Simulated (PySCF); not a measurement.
**AlH (SMILES [AlH]): B3LYP/6-31G(d) (spherical functions)**

What is the energy change on altering one bond length of AlH at B3LYP/6-31G* (spherical functions)? Input form: a Python script.

The results are computed with PySCF 2.14.0.

5 further runs of the same task are left out: 1 that didn't finish, 4 set aside as unsound or not needed. Runs told in other sessions of the task aren't counted.

## (1) Starting point

The species is AlH (2 atoms), meant as a singlet with charge 0. SMILES: `[AlH]`. Geometry: a GFN2-xTB relaxation, a rough one for these elements and not checked as a minimum.

Bond lengths: Al1–H2 1.613 Å.

## (2) The energy at B3LYP/6-31G(d) (spherical functions)

File job.py:

```python
from pyscf import gto, dft

mol = gto.Mole()
mol.atom = '''
Al     0.000000     0.000000     0.000000
H      0.000000     0.000000     1.613470
'''
mol.max_memory = 1860
mol.spin = 0
mol.basis = '6-31g*'
mol.charge = 0
mol.verbose = 4
mol.build()

calc0 = dft.RKS(mol)
calc0.xc = 'b3lyp'
calc0.conv_tol = 1e-10
calc0.grids.level = 5
calc0.kernel()
if not calc0.converged:
    calc0 = calc0.newton().run(calc0.mo_coeff, calc0.mo_occ)

etot = calc0.e_tot
print('Final energy', etot)
```

Command:

```sh
OMP_NUM_THREADS=1 python job.py
```

Log:

```text
PySCF version 2.14.0

[INPUT] num. atoms = 2
[INPUT] num. electrons = 14
[INPUT] charge = 0
[INPUT] spin (= nelec alpha-beta = 2S) = 0
[INPUT] symmetry False subgroup None
[INPUT] Mole.unit = angstrom
[INPUT] Symbol           X                Y                Z      unit          X                Y                Z       unit  Magmom
[INPUT]  1 Al     0.000000000000   0.000000000000   0.000000000000 AA    0.000000000000   0.000000000000   0.000000000000 Bohr   0.0
[INPUT]  2 H      0.000000000000   0.000000000000   1.613470000000 AA    0.000000000000   0.000000000000   3.049016410202 Bohr   0.0

nuclear repulsion = 4.26367006635388
number of shells = 10
number of NR pGTOs = 55
number of NR cGTOs = 20
basis = 6-31g*
ecp = {}

******** <class 'pyscf.dft.rks.RKS'> ********
method = RKS
initial guess = minao
damping factor = 0
level_shift factor = 0
DIIS = <class 'pyscf.scf.diis.CDIIS'>
diis_start_cycle = 1
diis_space = 8
diis_damp = 0
SCF conv_tol = 1e-10
SCF conv_tol_grad = None
SCF max_cycles = 50
direct_scf = True
direct_scf_tol = 1e-13
XC library pyscf.dft.libxc version 7.0.0
    S. Lehtola, C. Steigemann, M. J.T. Oliveira, and M. A.L. Marques.,  SoftwareX 7, 1–5 (2018)
XC functionals = b3lyp
    P. J. Stephens, F. J. Devlin, C. F. Chabalowski, and M. J. Frisch.,  J. Phys. Chem. 98, 11623 (1994)
radial grids:
    Treutler-Ahlrichs [JCP 102, 346 (1995); DOI:10.1063/1.469408] (M4) radial grids

becke partition: Becke, JCP 88, 2547 (1988); DOI:10.1063/1.454033
pruning grids: <function nwchem_prune>
grids dens level: 5
symmetrized grids: False
atomic radii adjust function: <function treutler_atomic_radii_adjust>
small_rho_cutoff = 0
Set gradient conv threshold to 1e-05
Initial guess from minao.
tot grids = 66592
init E= -242.860673813994
  HOMO = -0.198201413534907  LUMO = -0.0762768146296261  gap/eV = 3.31774
cycle= 1 E= -242.973430341575  delta_E= -0.113  |g|= 0.127  |ddm|= 0.987
  HOMO = -0.20081862403416  LUMO = -0.0744415421597114  gap/eV = 3.43890
cycle= 2 E= -242.978662965387  delta_E= -0.00523  |g|= 0.0592  |ddm|= 0.354
  HOMO = -0.204145965089083  LUMO = -0.0699441702790614  gap/eV = 3.65182
cycle= 3 E= -242.98072310272  delta_E= -0.00206  |g|= 0.00519  |ddm|= 0.146
  HOMO = -0.204766815479458  LUMO = -0.0701067599653409  gap/eV = 3.66429
cycle= 4 E= -242.980741098107  delta_E= -1.8e-05  |g|= 0.00037  |ddm|= 0.0164
  HOMO = -0.204815823724088  LUMO = -0.0701853496958982  gap/eV = 3.66348
cycle= 5 E= -242.980741170067  delta_E= -7.2e-08  |g|= 4.47e-05  |ddm|= 0.000755
  HOMO = -0.204783838825368  LUMO = -0.0701612376144013  gap/eV = 3.66327
cycle= 6 E= -242.980741171103  delta_E= -1.04e-09  |g|= 2.69e-06  |ddm|= 0.000156
  HOMO = -0.204783838409362  LUMO = -0.0701616806618217  gap/eV = 3.66326
cycle= 7 E= -242.980741171106  delta_E= -3.64e-12  |g|= 2.1e-07  |ddm|= 6.51e-06
  HOMO = -0.204783892559578  LUMO = -0.0701617479999442  gap/eV = 3.66326
Extra cycle  E= -242.980741171106  delta_E= 1.99e-13  |g|= 1.03e-07  |ddm|= 7.76e-07
converged SCF energy = -242.980741171106
Final energy -242.98074117110602
```

It took 1 s on 1 thread of Arm Neoverse V2, shared host; peak memory 0.16 GiB.

## (3) The distorted shape, same level

File input.py:

```python
from pyscf import gto, dft

mol = gto.M(
    atom=[
    ('Al', (0.000000, 0.000000, -0.806730)),
    ('H', (0.000000, 0.000000, 1.613470)),
],
    verbose=3,
    basis='6-31g*',
    spin=0,
    max_memory=1860,
)

mf = dft.RKS(mol)
mf.xc = 'b3lyp'
mf.conv_tol = 1e-10
mf.grids.level = 5
mf.kernel()
if not mf.converged:
    mf = mf.newton().run(mf.mo_coeff, mf.mo_occ)

e_final = mf.e_tot
print(f'total energy: {e_final:.8f} hartree')
```

Command:

```sh
OMP_NUM_THREADS=1 python input.py
```

Log:

```text
converged SCF energy = -242.938643817757
total energy: -242.93864382 hartree
```

It took 1.1 s on 1 thread of Arm Neoverse V2, shared host; peak memory 0.16 GiB.

## (4) What came out

Level: B3LYP/6-31G* (spherical functions).

| quantity | value |
| --- | --- |
| first shape: total energy | -242.98074 Eh |
| first shape: dipole moment | 0.41 D |
| first shape: HOMO energy | -5.57 eV |
| first shape: LUMO energy | -1.91 eV |
| first shape: HOMO–LUMO gap | 3.66 eV |
| distorted shape: total energy | -242.93864 Eh |
| distorted shape: dipole moment | 2.65 D |
| distorted shape: HOMO energy | -5.43 eV |
| distorted shape: LUMO energy | -2.34 eV |
| distorted shape: HOMO–LUMO gap | 3.09 eV |
| energy change with the Al1–H2 bond stretched from 1.613 to 2.420 Å | 1.146 eV |

One bond (distorted shape) is far stretched, which a spin-restricted single reference describes badly; a broken-symmetry solution may lie lower. With the Al1–H2 bond stretched from 1.613 to 2.420 Å the energy rises by 1.15 eV (111 kJ/mol). The first shape isn't relaxed at this level, so the change isn't measured from a minimum. A restricted reference can't describe the breaking bond well at this length.
